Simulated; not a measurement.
# CHAl (triplet): one geometry, many settings at scale of all distances = 1.508, part 2 of 2

Gaussian basis; the settings change from run to run. Earlier steps stand in the parts before.

### 8 BCCD on UHF/6-31G

Contents of in.yaml:

```yaml
crystal:
  periodic: [false, false, false]
  atoms:
    - {symbol: Al, position_ang: [0.000000, 0.000000, 0.158491]}
    - {symbol: C, position_ang: [0.000000, 0.000000, -2.731139]}
    - {symbol: H, position_ang: [0.000000, 0.000000, 2.572648]}
basis:
  gaussian: {orbitals: 6-31G}
magnetization: {spin_polarized: true, initial_magnetization: 2}
correlation: {method: bccd, electrons: all}
```

Launch:

```
$ dft run in.yaml --threads 1 --pin off --events-out ev --progress --plain --max-ram 2393MiB
```

Standard output:

```text
Functional definition: HF
  name "HF"
  cite "Fock, Z. Phys. 61, 126 (1930) doi:10.1007/BF01340294"
  parent pbe
  exchange = exact_x
  correlation = 0
297 factors; integrals over basis functions are off by at most 1.4e-4 eV
mean field evaluation 1: about -7619.7436 eV, gradient 7.2e0 eV
mean field evaluation 2: about -7619.7532 eV, gradient 7.2e0 eV
mean field evaluation 4: about -7620.8501 eV, gradient 1.1e0 eV
mean field evaluation 8: about -7620.9000 eV, gradient 4.0e-1 eV
mean field evaluation 16: about -7621.1487 eV, gradient 1.4e-2 eV
mean field evaluation 32: about -7621.1420 eV, gradient 2.9e-1 eV
mean field evaluation 64: about -7620.8609 eV, gradient 1.5e-1 eV
mean field evaluation 96: about -7617.8076 eV, gradient 1.2e1 eV
mean field evaluation 128: about -7618.8441 eV, gradient 7.2e0 eV
mean field evaluation 160: about -7620.8045 eV, gradient 1.5e0 eV
mean field evaluation 192: about -7621.1122 eV, gradient 5.7e-1 eV
mean field evaluation 224: about -7618.3153 eV, gradient 8.2e0 eV
mean field evaluation 256: about -7620.1872 eV, gradient 7.6e-4 eV
mean field evaluation 288: about -7620.5295 eV, gradient 4.4e-4 eV
mean field evaluation 320: about -7619.8761 eV, gradient 2.0e-2 eV
mean field evaluation 352: about -7620.8697 eV, gradient 1.4e-1 eV
mean field evaluation 384: about -7618.4364 eV, gradient 1.1e0 eV
mean field evaluation 416: about -7618.4337 eV, gradient 1.1e0 eV
mean field evaluation 448: about -7617.8226 eV, gradient 3.5e0 eV
mean field evaluation 480: about -7620.5295 eV, gradient 3.4e-2 eV
mean field evaluation 512: about -7620.1836 eV, gradient 1.1e-1 eV
mean field evaluation 544: about -7612.2129 eV, gradient 6.4e0 eV
mean field evaluation 576: about -7618.9962 eV, gradient 1.5e-2 eV
mean field evaluation 608: about -7617.9391 eV, gradient 4.7e0 eV
mean field evaluation 640: about -7617.8862 eV, gradient 9.7e-2 eV
mean field evaluation 672: about -7616.8013 eV, gradient 7.1e0 eV
mean field evaluation 704: about -7619.7378 eV, gradient 2.4e0 eV
mean field evaluation 736: about -7618.9836 eV, gradient 9.0e-1 eV
mean field evaluation 768: about -7618.9887 eV, gradient 5.2e-4 eV
mean field evaluation 800: about -7619.7425 eV, gradient 1.6e-3 eV
mean field evaluation 832: about -7618.9561 eV, gradient 2.4e0 eV
mean field evaluation 864: about -7620.7842 eV, gradient 1.5e0 eV
mean field evaluation 896: about -7619.8271 eV, gradient 1.4e-2 eV
mean field evaluation 928: about -7619.0201 eV, gradient 3.8e-2 eV
mean field evaluation 960: about -7619.1676 eV, gradient 6.8e-2 eV
mean field evaluation 992: about -7619.7398 eV, gradient 2.5e-2 eV
mean field evaluation 1024: about -7620.5281 eV, gradient 1.0e-1 eV
mean field evaluation 1056: about -7619.0822 eV, gradient 2.1e0 eV
mean field evaluation 1088: about -7619.8245 eV, gradient 5.4e-2 eV
mean field evaluation 1120: about -7619.4567 eV, gradient 8.9e-1 eV
mean field evaluation 1152: about -7619.9899 eV, gradient 1.1e-3 eV
mean field evaluation 1184: about -7620.1828 eV, gradient 1.2e-1 eV
mean field evaluation 1216: about -7619.8761 eV, gradient 5.0e-2 eV
mean field evaluation 1248: about -7619.1677 eV, gradient 5.8e-2 eV
mean field evaluation 1280: about -7620.6185 eV, gradient 3.6e0 eV
mean field evaluation 1312: about -7618.9962 eV, gradient 1.3e-2 eV
mean field evaluation 1344: about -7619.1622 eV, gradient 1.8e-1 eV
mean field evaluation 1376: about -7619.1745 eV, gradient 8.1e0 eV
mean field evaluation 1408: about -7613.2354 eV, gradient 1.9e1 eV
mean field evaluation 1440: about -7619.2171 eV, gradient 6.3e-4 eV
mean field -7621.14869761 eV, -280.0720488369 hartree, gradient 1.7e-6 eV, S^2 2.611415; 38 other end points of the search recorded, 0 dependent functions left out
determinant -7621.14869761 eV, -280.0720488369 hartree, with singles and doubles -7623.84939468 eV, -280.1712976236 hartree
determinant -7620.87140218 eV, -280.0618584181 hartree, with singles and doubles -7623.79096518 eV, -280.1691503794 hartree
determinant -7620.52954007 eV, -280.0492952172 hartree, with singles and doubles -7623.27815131 eV, -280.1503048170 hartree
determinant -7620.18723059 eV, -280.0367155759 hartree, with singles and doubles -7623.20288859 eV, -280.1475389633 hartree
determinant -7619.98987557 eV, -280.0294629124 hartree, with singles and doubles -7622.06263414 eV, -280.1056353852 hartree
determinant -7619.87614417 eV, -280.0252833608 hartree, with singles and doubles -7621.95610528 eV, -280.1017205217 hartree
determinant -7619.82709034 eV, -280.0234806656 hartree, with singles and doubles -7622.09170198 eV, -280.1067036084 hartree
determinant -7619.74250899 eV, -280.0203723582 hartree, with singles and doubles -7621.77621804 eV, -280.0951097875 hartree
determinant -7619.73990559 eV, -280.0202766851 hartree, with singles and doubles -7621.87646752 eV, -280.0987938880 hartree
determinant -7619.49344473 eV, -280.0112194158 hartree, with singles and doubles -7622.10922013 eV, -280.1073473887 hartree
determinant -7619.21705353 eV, -280.0010622263 hartree, with singles and doubles -7621.99892470 eV, -280.1032941061 hartree
determinant -7619.21560648 eV, -280.0010090484 hartree, with singles and doubles -7621.64256523 eV, -280.0901981373 hartree
determinant -7619.16788170 eV, -279.9992551949 hartree, with singles and doubles -7621.63122079 eV, -280.0897812368 hartree
determinant -7619.10881248 eV, -279.9970844413 hartree, with singles and doubles -7621.59644903 eV, -280.0885033983 hartree
determinant -7619.02024388 eV, -279.9938296052 hartree, with singles and doubles -7621.39851257 eV, -280.0812293675 hartree
determinant -7618.99624704 eV, -279.9929477376 hartree, with singles and doubles -7622.07376080 eV, -280.1060442824 hartree
determinant -7618.98873388 eV, -279.9926716340 hartree, with singles and doubles -7622.08525390 eV, -280.1064666457 hartree
determinant -7618.80080246 eV, -279.9857652816 hartree, with singles and doubles -7622.42653939 eV, -280.1190086563 hartree
determinant -7617.88619795 eV, -279.9521541858 hartree, with singles and doubles -7621.74164370 eV, -280.0938392038 hartree
determinant -7621.14869761 eV, -280.0720488369 hartree, with singles and doubles -7623.87643934 eV, -280.1722914966 hartree
determinant -7620.87140218 eV, -280.0618584181 hartree, with singles and doubles -7623.83115080 eV, -280.1706271735 hartree
reference -7621.14869761 eV, -280.0720488369 hartree; 11, 9 occupied and 13, 15 virtual orbitals, 297 factors
second order -1.64093554 eV of doubles, -0.00000000 eV of singles
cycle   1  -2.75920764 eV  change   -3.1e-2 eV  update   4.2e-2
cycle   2  -2.73716189 eV  change    2.2e-2 eV  update   1.8e-2
cycle   3  -2.71026570 eV  change    2.7e-2 eV  update   1.3e-2
cycle   4  -2.70451118 eV  change    5.8e-3 eV  update   8.5e-3
cycle   5  -2.70847629 eV  change   -4.0e-3 eV  update   6.3e-3
cycle   6  -2.71706598 eV  change   -8.6e-3 eV  update   4.7e-3
cycle   7  -2.71879779 eV  change   -1.7e-3 eV  update   2.3e-3
cycle   8  -2.71662125 eV  change    2.2e-3 eV  update   1.2e-3
cycle   9  -2.71695053 eV  change   -3.3e-4 eV  update   6.0e-4
cycle  10  -2.71683787 eV  change    1.1e-4 eV  update   4.0e-4
cycle  11  -2.71731002 eV  change   -4.7e-4 eV  update   2.7e-4
cycle  12  -2.71726723 eV  change    4.3e-5 eV  update   2.0e-4
cycle  13  -2.71727454 eV  change   -7.3e-6 eV  update   1.4e-4
cycle  14  -2.71734002 eV  change   -6.5e-5 eV  update   9.0e-5
cycle  15  -2.71743610 eV  change   -9.6e-5 eV  update   4.6e-5
cycle  16  -2.71742790 eV  change    8.2e-6 eV  update   2.5e-5
WARN: the results are in doubt because among natural orbitals full CI differs from the method by -0.089 eV
Total energy: -7623.86612551 eV, -280.1719124703 hartree
In doubt: among natural orbitals full CI differs from the method by -0.089 eV
```

It took 39 s on 1 thread of Intel Xeon at 2.50GHz, shared host.

From the report: ⟨S²⟩ of the determinant 2.611 (pure triplet: 2.00); correlation -2.7174 eV; largest double amplitude 0.20. The determinant is far from a pure spin state, so its energy mixes those of several spin states (harmless only where they are near-degenerate, as at dissociation). The program marks this result as in doubt; its last lines say why.

### 9 BCCD on UHF/aug-cc-pVDZ

Changes to in.yaml since step 8:

```diff
@@ -7,4 +7,5 @@
 basis:
-  gaussian: {orbitals: 6-31G}
+  gaussian: {orbitals: aug-cc-pVDZ}
 magnetization: {spin_polarized: true, initial_magnetization: 2}
-correlation: {method: bccd, electrons: all}
+correlation: {method: bccd, electrons: outside_noble_gas}
+output: {forces: true}
```

Launched as before.

Standard output:

```text
Functional definition: HF
  name "HF"
  cite "Fock, Z. Phys. 61, 126 (1930) doi:10.1007/BF01340294"
  parent pbe
  exchange = exact_x
  correlation = 0
596 factors; integrals over basis functions are off by at most 5.1e-4 eV
mean field evaluation 1: about -7620.5627 eV, gradient 7.7e0 eV
mean field evaluation 2: about -7620.5627 eV, gradient 7.7e0 eV
mean field evaluation 4: about -7621.8104 eV, gradient 1.2e0 eV
mean field evaluation 8: about -7621.8575 eV, gradient 3.2e-1 eV
mean field evaluation 16: about -7622.0774 eV, gradient 2.3e-5 eV
mean field evaluation 32: about -7622.0774 eV, gradient 2.4e-4 eV
mean field evaluation 64: about -7621.8105 eV, gradient 1.2e0 eV
mean field evaluation 96: about -7620.7337 eV, gradient 4.9e-2 eV
mean field evaluation 128: about -7621.8480 eV, gradient 3.0e-2 eV
mean field evaluation 160: about -7621.3040 eV, gradient 4.6e0 eV
mean field evaluation 192: about -7621.8186 eV, gradient 7.4e-1 eV
mean field evaluation 224: about -7621.4794 eV, gradient 4.5e-1 eV
mean field evaluation 256: about -7619.0478 eV, gradient 2.3e0 eV
mean field evaluation 288: about -7621.8481 eV, gradient 1.0e-3 eV
mean field evaluation 320: about -7619.0129 eV, gradient 4.2e0 eV
mean field evaluation 352: about -7621.0181 eV, gradient 2.1e-1 eV
mean field evaluation 384: about -7621.0109 eV, gradient 3.4e-1 eV
mean field evaluation 416: about -7621.0100 eV, gradient 3.1e-1 eV
mean field evaluation 448: about -7620.4125 eV, gradient 1.6e-1 eV
mean field evaluation 480: about -7620.6266 eV, gradient 8.1e-1 eV
mean field evaluation 512: about -7619.4328 eV, gradient 4.1e0 eV
mean field evaluation 544: about -7619.1090 eV, gradient 1.7e-2 eV
mean field evaluation 576: about -7621.4857 eV, gradient 6.1e-3 eV
mean field evaluation 608: about -7620.6365 eV, gradient 3.9e-1 eV
mean field evaluation 640: about -7620.8572 eV, gradient 1.8e-1 eV
mean field evaluation 672: about -7620.3297 eV, gradient 1.6e-1 eV
mean field evaluation 704: about -7619.1052 eV, gradient 3.5e-1 eV
mean field evaluation 736: about -7620.0106 eV, gradient 2.2e0 eV
mean field evaluation 768: about -7620.6745 eV, gradient 2.4e-1 eV
mean field evaluation 800: about -7620.5678 eV, gradient 7.1e-2 eV
mean field evaluation 832: about -7620.0881 eV, gradient 7.8e-4 eV
mean field evaluation 864: about -7619.9887 eV, gradient 2.8e0 eV
mean field evaluation 896: about -7620.6379 eV, gradient 4.7e-1 eV
mean field evaluation 928: about -7620.6809 eV, gradient 7.4e-2 eV
mean field evaluation 960: about -7620.2641 eV, gradient 5.1e-2 eV
mean field evaluation 992: about -7620.3965 eV, gradient 4.1e0 eV
mean field evaluation 1024: about -7621.0495 eV, gradient 4.7e-1 eV
mean field evaluation 1056: about -7621.8301 eV, gradient 1.6e-1 eV
mean field evaluation 1088: about -7620.0881 eV, gradient 7.9e-4 eV
mean field -7622.07743842 eV, -280.1061794325 hartree, gradient 2.5e-6 eV, S^2 2.644253; 37 other end points of the search recorded, 0 dependent functions left out
determinant -7622.07743842 eV, -280.1061794325 hartree, with singles and doubles -7626.42697517 eV, -280.2660219595 hartree
determinant -7621.84809502 eV, -280.0977512179 hartree, with singles and doubles -7626.36117444 eV, -280.2636038275 hartree
determinant -7621.48569099 eV, -280.0844331155 hartree, with singles and doubles -7625.92472265 eV, -280.2475645199 hartree
determinant -7620.86011059 eV, -280.0614434595 hartree, with singles and doubles -7624.48920692 eV, -280.1948102900 hartree
determinant -7620.73374030 eV, -280.0567994370 hartree, with singles and doubles -7624.36984316 eV, -280.1904237525 hartree
determinant -7620.68127031 eV, -280.0548712007 hartree, with singles and doubles -7624.57329934 eV, -280.1979006294 hartree
determinant -7620.64382567 eV, -280.0534951353 hartree, with singles and doubles -7624.22871226 eV, -280.1852372876 hartree
determinant -7620.62095642 eV, -280.0526547059 hartree, with singles and doubles -7625.23799961 eV, -280.2223279139 hartree
determinant -7620.56840104 eV, -280.0507233314 hartree, with singles and doubles -7624.29806984 eV, -280.1877861319 hartree
determinant -7620.41549280 eV, -280.0451040574 hartree, with singles and doubles -7624.66523691 eV, -280.2012792729 hartree
determinant -7620.33358214 eV, -280.0420938960 hartree, with singles and doubles -7624.49241415 eV, -280.1949281535 hartree
determinant -7620.26418391 eV, -280.0395435583 hartree, with singles and doubles -7623.98905870 eV, -280.1764301820 hartree
determinant -7620.23694672 eV, -280.0385426100 hartree, with singles and doubles -7624.05182706 eV, -280.1787368765 hartree
determinant -7620.17219482 eV, -280.0361630216 hartree, with singles and doubles -7624.01282843 eV, -280.1773037031 hartree
determinant -7620.08809979 eV, -280.0330725860 hartree, with singles and doubles -7623.83056785 eV, -280.1706057504 hartree
determinant -7619.15598458 eV, -279.9988179838 hartree, with singles and doubles -7624.39529421 eV, -280.1913590613 hartree
determinant -7619.10900777 eV, -279.9970916179 hartree, with singles and doubles -7624.01134102 eV, -280.1772490420 hartree
determinant -7618.84387133 eV, -279.9873480334 hartree, with singles and doubles -7624.08270716 eV, -280.1798716994 hartree
determinant -7622.07743842 eV, -280.1061794325 hartree, with singles and doubles -7626.45009267 eV, -280.2668715121 hartree
determinant -7621.84809502 eV, -280.0977512179 hartree, with singles and doubles -7626.39782699 eV, -280.2649507837 hartree
determinant -7621.48569099 eV, -280.0844331155 hartree, with singles and doubles -7625.90037202 eV, -280.2466696507 hartree
6 core orbitals not correlated: weight in the atoms' cores, before any rotation towards them, 1.000 or more for the frozen orbitals, at most 0.000 for the correlated occupied ones
reference -7622.07743842 eV, -280.1061794325 hartree; 5, 3 occupied and 48, 50 virtual orbitals, 596 factors
second order -3.05485447 eV of doubles, -0.00000000 eV of singles
cycle   1  -4.40028050 eV  change   -2.8e-2 eV  update   3.7e-2
cycle   2  -4.38437706 eV  change    1.6e-2 eV  update   1.7e-2
cycle   3  -4.36320084 eV  change    2.1e-2 eV  update   1.2e-2
cycle   4  -4.36108389 eV  change    2.1e-3 eV  update   9.2e-3
cycle   5  -4.37016013 eV  change   -9.1e-3 eV  update   7.3e-3
cycle   6  -4.37881363 eV  change   -8.7e-3 eV  update   5.0e-3
cycle   7  -4.37879172 eV  change    2.2e-5 eV  update   2.9e-3
cycle   8  -4.37676069 eV  change    2.0e-3 eV  update   1.5e-3
cycle   9  -4.37617586 eV  change    5.8e-4 eV  update   6.7e-4
cycle  10  -4.37594718 eV  change    2.3e-4 eV  update   3.9e-4
cycle  11  -4.37637894 eV  change   -4.3e-4 eV  update   2.4e-4
cycle  12  -4.37615891 eV  change    2.2e-4 eV  update   1.5e-4
cycle  13  -4.37625932 eV  change   -1.0e-4 eV  update   9.3e-5
cycle  14  -4.37617236 eV  change    8.7e-5 eV  update   6.5e-5
cycle  15  -4.37625388 eV  change   -8.2e-5 eV  update   4.0e-5
cycle  16  -4.37625581 eV  change   -1.9e-6 eV  update   2.0e-5
cycle  17  -4.37625952 eV  change   -3.7e-6 eV  update   8.9e-6
cycle  18  -4.37625570 eV  change    3.8e-6 eV  update   4.3e-6
cycle  19  -4.37625534 eV  change    3.6e-7 eV  update   2.3e-6
cycle  20  -4.37625556 eV  change   -2.2e-7 eV  update   1.0e-6
cycle  21  -4.37625605 eV  change   -4.9e-7 eV  update   6.1e-7
cycle  22  -4.37625651 eV  change   -4.6e-7 eV  update   3.3e-7
the calculation of the forces begins
Total energy: -7626.45369493 eV, -280.2670038928 hartree
Atom 0 at     0.000000     0.000000     0.158491 Å, force    -0.000000     0.000000     0.943176 eV/Å
Atom 1 at     0.000000     0.000000    -2.731139 Å, force     0.000000    -0.000000     0.865242 eV/Å
Atom 2 at     0.000000     0.000000     2.572648 Å, force     0.000000    -0.000000    -1.808417 eV/Å
Dipole moment:    -0.000000    -0.000000     0.008183 e Å
```

Wall time 1.9 min (1 thread of Intel Xeon at 2.50GHz, shared host); peak memory 0.32 GiB.

From the report: ⟨S²⟩ of the determinant 2.644 (pure triplet: 2.00); correlation -4.3763 eV; largest double amplitude 0.11. The determinant is far from a pure spin state, so its energy mixes those of several spin states (harmless only where they are near-degenerate, as at dissociation).

### 10 The runs in one table

Where basis and cores are those of an earlier FCI/6-31G run (-7623.9391 eV), and the state is the same kind, the miss against it is given. † marks a result that the program doubts.

```
                                         level         correlated  functions  energy (eV)  from FCI (meV)     time
                                  HF/6-31++G**                            48   -7621.5017                     15 s
         CISDTQ/STO-3G (beside a point charge)  outside noble gas         15   -7528.7404                    2.6 s
NEVPT2(18,10)/6-31G (mean of several states) †                all         24   -7619.7709                      9 s
                            CASCI(2,3)/6-31G †                            24   -7620.8371          3102.0    1.7 s
           CISD/STO-3G (beside a point charge)            valence         15   -7528.1665                    1.8 s
                          MP2 on ROHF/def2-SVP  outside noble gas         37   -7621.2845                    6.5 s
                           BCCD on UHF/6-31G †                all         24   -7623.8661                     39 s
                       BCCD on UHF/aug-cc-pVDZ  outside noble gas         59   -7626.4537                  1.9 min
```

### 11 Summary of results

This closing draws on all 2 parts.

| quantity | value |
| --- | --- |
| runs | 8 |
| quickest | CASCI(2,3)/6-31G †, 1.7 s |
| slowest | BCCD on UHF/aug-cc-pVDZ, 1.9 min |

**Reading.** Total energies in different bases, with other cores or another treatment of relativity can't be set against each other. BCCD on UHF/aug-cc-pVDZ took 69 times as long as CASCI(2,3)/6-31G †; the jobs differ in more than the method. Hartree-Fock, CASSCF and CASCI lack dynamic correlation by design.
